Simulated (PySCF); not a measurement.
# SO2 (sulfur dioxide) at MP2/STO-6G

Aim: the energy change on altering one bond length of SO2 (sulfur dioxide) at MP2/STO-6G, from 2 runs. The job is set up through a Python script.

Program for the calculation: PySCF 2.14.0.

20 further runs of the same task are left out: 9 that didn't finish, 11 set aside as unsound or not needed.

**Experimental background.**

In its ground state SO$_2$ is a bent molecule with two equivalent, short S–O bonds of multiple-bond character, whose motions are a symmetric stretch $\nu_1$, a bend $\nu_2$ and an antisymmetric stretch $\nu_3$.

For the ground state, FTIR absorption of 1000 µL/L SO$_2$ in SF$_6$ at about atmospheric pressure has its characteristic peak at $1360$ cm$^{-1}$ [2]. The source calls this the symmetrical stretch [2], but the position is that of $\nu_3$; $\nu_1$ lies well below it. The monomer in its stable site in solid argon at 10 K has $\nu_3$ at $1355.0$ cm$^{-1}$ [3], and the small difference may come from the matrix.

Most of the values here are for the excited $\tilde{C}\,^1B_2$ state. Its 0–0 origin, from rotationally resolved UV spectra of earlier work, is $42573.450 \pm 0.004$ cm$^{-1}$ (uncertainties for this state are $2\sigma$) [1]. This origin includes the change in zero-point energy, which puts it roughly 700 cm$^{-1}$ below the difference between the potential minima. The same earlier work gives $\nu_2 = 377.483 \pm 0.004$ cm$^{-1}$, and a Coriolis-deperturbed fit based on earlier data gives $\nu_1 = 960.047 \pm 0.019$ cm$^{-1}$ [1].

IR-UV double resonance fluorescence in a supersonic jet places the $\nu_3$ fundamental at $212.576 \pm 0.006$ cm$^{-1}$ and the deperturbed levels $(0,0,3)$ and $(0,0,5)$ at $890.943 \pm 0.011$ and $1595.795 \pm 0.013$ cm$^{-1}$ [1]. The step from one to three quanta is thus 678 cm$^{-1}$, more than three times the fundamental, so no harmonic ladder describes this mode. Combination levels include $(0,1,1)$ at $582.196 \pm 0.010$ cm$^{-1}$, also deperturbed, and $(1,0,1)$ at $1261.311 \pm 0.007$ cm$^{-1}$ [1].

The effective rotational constants of the $\tilde{C}$ zero-point level, again from earlier work, are $A = 1.15050 \pm 0.00009$, $B = 0.34751 \pm 0.00005$ and $C = 0.26537 \pm 0.00004$ cm$^{-1}$ [1]. With one quantum of $\nu_3$ they become $1.1474 \pm 0.0016$, $0.3444 \pm 0.0005$ and $0.2614 \pm 0.0004$ cm$^{-1}$ [1].

In the absorption band between 190 and 220 nm, trace SO$_2$ in SF$_6$ has a peak at $205.79$ nm, located from the common zero of first-derivative spectra taken with an excimer lamp [4]. It is a single vibronic feature and not a vertical excitation energy.

Double ionisation of an effusive jet by $40.81$ eV photons, followed by electron and ion coincidences, yields O$_2^+$ + S$^+$ with an onset at about $35.3$ eV and peak intensity at about $36.2$ eV [5]. The channel arises from dication states in the region of $^3B_1$, $^1B_1$ and $^1B_2$, and its onset is well above the thermodynamic threshold for ground-state products [5].

Sources

[1] "Observation of b$_2$ symmetry vibrational levels of the SO$_2$ $\tilde{\mbox{C}}$ $^1$B$_2$ state: Vibrational level staggering, Coriolis interactions, and rotation-vibration constants" (2016, arXiv:1604.06817)
[2] "Electrochemical and Infrared Absorption Spectroscopy Detection of SF6 Decomposition Products" (2017, doi:10.3390/s17112627)
[3] "Structure and IR Spectroscopic Properties of HNCO Complexes with SO2 Isolated in Solid Argon" (2021, doi:10.3390/molecules26216441)
[4] "Application of Excimer Lamp in Quantitative Detection of SF6 Decomposition Component SO2" (2021, doi:10.3390/s21248165)
[5] "Abiotic molecular oxygen production -- ionic pathway from sulphur dioxide" (2021, arXiv:2108.12672)

This is context; the session makes no direct comparison.

## Step 1: The system as given

SO2 has 3 atoms, charge 0, and is taken as a singlet. As SMILES, `O=S=O`. The coordinates come from a GFN2-xTB relaxation.

Bond lengths: O1–S2 1.434 Å, S2–O3 1.434 Å. Angles: O1–S2–O3 116.4°.

## Step 2: The energy at MP2/STO-6G

input.py

```python
# O=S=O
from pyscf import gto, mp

molecule = gto.M(
    atom='O -0.970250 0.629650 -0.459050; S 0.280030 0.371410 0.194090; O 0.690220 -1.001060 0.264960',
    spin=0,
    max_memory=1860,
    basis='sto-6g',
    verbose=3,
    charge=0,
)

hf = molecule.RHF()
hf.conv_tol = 1e-10
hf.kernel()
if not hf.converged:
    hf = hf.newton().run(hf.mo_coeff, hf.mo_occ)

pt = mp.MP2(hf, frozen=7).run()
energy = pt.e_tot
print(f'total energy: {energy:.8f} hartree')
```

Run with:

```console
OMP_NUM_THREADS=1 python input.py
```

Standard output:

```text
converged SCF energy = -545.028339013627
E(RMP2) = -545.221383473903  E_corr = -0.193044460275242
E(SCS-RMP2) = -545.219558410979  E_corr = -0.191219397351171
total energy: -545.22138347 hartree
```

It took 0.99 s on 1 thread of Arm Neoverse V1, shared host; peak memory 0.12 GiB.

## Step 3: The distorted shape

mol.xyz

```xyz
3

O     -1.298409     1.727651    -0.515747
S     -0.048129     1.469411     0.137393
O      0.690220    -1.001060     0.264960
```

run.py

```python
from pyscf import gto, mp

mol = gto.Mole()
mol.atom = 'mol.xyz'
mol.spin = 0
mol.basis = 'sto-6g'
mol.max_memory = 1860
mol.verbose = 4
mol.build()

myscf = mol.RHF()
myscf.conv_tol = 1e-10
myscf.kernel()
if not myscf.converged:
    myscf = myscf.newton().run(myscf.mo_coeff, myscf.mo_occ)

pt = mp.MP2(myscf, frozen=7).run()
e_tot = pt.e_tot
print(f'total energy: {e_tot:.8f} hartree')
```

Run with:

```console
OMP_NUM_THREADS=1 python run.py
```

Standard output:

```text
PySCF version 2.14.0

[INPUT] num. atoms = 3
[INPUT] num. electrons = 32
[INPUT] charge = 0
[INPUT] spin (= nelec alpha-beta = 2S) = 0
[INPUT] symmetry False subgroup None
[INPUT] Mole.unit = angstrom
[INPUT] Symbol           X                Y                Z      unit          X                Y                Z       unit  Magmom
[INPUT]  1 O     -1.298409000000   1.727651000000  -0.515747000000 AA   -2.453637407670   3.264787228831  -0.974620579566 Bohr   0.0
[INPUT]  2 S     -0.048129000000   1.469411000000   0.137393000000 AA   -0.090950628649   2.776784354423   0.259635141432 Bohr   0.0
[INPUT]  3 O      0.690220000000  -1.001060000000   0.264960000000 AA    1.304326765697  -1.891729234257   0.500701833965 Bohr   0.0

nuclear repulsion = 83.2434268060201
number of shells = 11
number of NR pGTOs = 114
number of NR cGTOs = 19
basis = sto-6g
ecp = {}

[... 58 lines left out ...]
SCF not converged.
SCF energy = -543.300226191446
[... 15 lines left out ...]
******** <class 'pyscf.scf.hf.RHF'> Newton solver flags ********
SCF tol = 1e-10
conv_tol_grad = None
max. SCF cycles = 50
direct_scf = True
direct_scf_tol = 1e-13
max_cycle_inner = 12
max_stepsize = 0.05
ah_start_tol = 1e+09
ah_level_shift = 0
ah_conv_tol = 1e-12
ah_lindep = 1e-14
ah_start_cycle = 1
ah_max_cycle = 40
ah_grad_trust_region = 2.5
kf_interval = 4
kf_trust_region = 5
canonicalization = True
Set conv_tol_grad to 1e-05
  HOMO = 0.0179763349517019  LUMO = 0.745355698378296  gap/eV = 19.79300
Initial guess E= -543.300226191446  |g|= 0.640602
macro= 0  E= -544.274803411717  delta_E= -0.974577  |g|= 0.86572  2 KF 14 JK
macro= 1  E= -544.50366421177  delta_E= -0.228861  |g|= 0.75433  3 KF 16 JK
macro= 2  E= -544.917697807079  delta_E= -0.414034  |g|= 0.262754  3 KF 17 JK
macro= 3  E= -544.959937156548  delta_E= -0.0422393  |g|= 0.264597  2 KF 6 JK
macro= 4  E= -544.964747367031  delta_E= -0.00481021  |g|= 5.52908e-05  4 KF 17 JK
macro= 5  E= -544.96474743736  delta_E= -7.03285e-08  |g|= 6.82107e-06  2 KF 11 JK
macro= 6  E= -544.964747437359  delta_E= 1.02318e-12  |g|= 3.2385e-06  1 KF 2 JK
Canonicalize SCF orbitals
macro X = 7  E=-544.964747437359  |g|= 3.2385e-06  total 18 KF 91 JK
converged SCF energy = -544.964747437359

******** <class 'pyscf.mp.mp2.RMP2'> ********
nocc = 9, nmo = 12
frozen orbitals 7
E(RMP2) = -545.075395696737  E_corr = -0.110648259378647
E(SCS-RMP2) = -545.081148842884  E_corr = -0.116401405525077
E_corr(same-spin) = -0.0188959681491911
E_corr(oppo-spin) = -0.0917522912294559
total energy: -545.07539570 hartree
```

Wall time 1.2 s (1 thread of Arm Neoverse V1, shared host); peak memory 0.12 GiB.

## Step 4: What came out

Level: MP2/STO-6G, 7 core orbitals frozen.

```
                                                         quantity          value
                                        first shape: total energy  -545.22138 Eh
                first shape: dipole moment (Hartree–Fock density)         1.96 D
                 first shape: HOMO energy (Hartree–Fock orbitals)       -7.78 eV
                 first shape: LUMO energy (Hartree–Fock orbitals)        4.45 eV
               first shape: HOMO–LUMO gap (Hartree–Fock orbitals)       12.23 eV
         first shape: correlation energy (7 core orbitals frozen)     -193.0 mEh
                                    distorted shape: total energy  -545.07540 Eh
            distorted shape: dipole moment (Hartree–Fock density)         0.86 D
             distorted shape: HOMO energy (Hartree–Fock orbitals)       -6.55 eV
             distorted shape: LUMO energy (Hartree–Fock orbitals)        4.49 eV
           distorted shape: HOMO–LUMO gap (Hartree–Fock orbitals)       11.04 eV
     distorted shape: correlation energy (7 core orbitals frozen)     -110.6 mEh
energy change with the S2–O3 bond stretched from 1.434 to 2.582 Å       3.973 eV
```

In words: With the S2–O3 bond stretched from 1.434 to 2.582 Å the energy rises by 3.97 eV (92 kcal/mol). The first shape isn't relaxed at this level, so the change isn't measured from a minimum. A restricted reference can't describe the breaking bond well at this length. The minimal basis adds a large error of its own.
